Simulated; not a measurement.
InSb:
```
CELL_PARAMETERS angstrom
      0.00000     3.31752     3.31752
      3.31752     0.00000     3.31752
      3.31752     3.31752     0.00000
ATOMIC_POSITIONS crystal
  Sb 0.75000 0.75000 0.75000
  In 0.00000 0.00000 0.00000
```

Relaxed with PBE.

### Question
List the phonon frequencies at the special points (DFPT on a 3×3×3 q-mesh, Fourier-interpolated; the unnamed program at the PBE level (PAW)).

### Answer
In cm⁻¹; no LO–TO term at Γ, as the run had none.

| q | frequencies |
|---|---|
| Γ | 0 0 0 164 164 164 |
| X | 31 31 134 141 156 156 |
| U | 38 51 122 132 157 164 |
| K | 38 51 122 132 157 164 |
| L | 32 32 124 144 161 161 |
| W | 45 48 122 128 161 162 |

Space group F-43m (zinc blende). Symmetry was held in the PBE relaxation; phonons on a q-mesh show no instability. The measured gap is 0.26 eV (E0, Γ; static lattice; as given in arXiv:2302.06325), which this level misses. As this level gives no gap, phonon frequencies hold no LO–TO term and depend on the k-mesh and smearing (Fermi–Dirac, 0.1 eV here). Spin–orbit coupling is left out wherever it is not named.

Potentials: the later of the program's two PAW sets.
